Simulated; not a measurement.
AlP (zinc blende, F-43m), plane-wave PAW PBE, all energies at zero smearing, with the estimated change up to a 700 eV cutoff added, with one set of potentials and settings (totals compare only within such a set). Cell of 2 atoms (1 P, 1 Al): -1294.445 eV.

| element | reference phase | E (eV/atom) |
|---|---|---|
| P | Cmce, 4 atoms in the cell | -755.6743 |
| Al | Fm-3m, 1 atoms in the cell | -537.5049 |

Formation energy per atom, worked out: (-1294.445 − 1×(-755.6743) − 1×(-537.5049))/2 = -0.633 eV/atom (-61 kJ per mol of atoms), at 0 K, without zero-point energy or fitted corrections.

Measured, for comparison: ΔH_f (eV/atom) -0.85 [room temperature; 298 K; as given in Amanda Wang, Ryan Kingsbury, Matthew McDermott et al., Scientific Reports (2021), doi:10.1038/s41598-021-94550-5] against -0.63. The calculation is for a static lattice.

The PBE relaxation kept the symmetry of its start. The references are the lowest solids computed at this level, not always the standard phases.

Potentials: the later of the program's two PAW sets.
